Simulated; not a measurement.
According to DFT-r²SCAN with PAW potentials, Zr in the hcp (Mg type) structure (P6_3/mmc) relaxes to a = 3.247 Å, c = 5.152 Å. Zr has 12 nearest neighbours from 3.19 Å (anticuboctahedral).

Electronic character: metallic (no gap).

Measured, for comparison: V (Å³/atom) 23.18 [static lattice; 0 K; as given in K. Lejaeghere, V. Van Speybroeck, G. Van Oost et al., Critical reviews in solid state and materials sciences (2013), arXiv:1204.2733] against 23.51. The calculation is for a static lattice.

The r²SCAN relaxation kept the symmetry of its start. The run is not spin-polarised. Axis ratios of metals converge slowly with the k-mesh, so a and c are less sure than the volume. Scalar-relativistic: spin–orbit coupling is off unless named, which matters more the heavier the elements.

Potentials: the later of the program's two PAW sets.
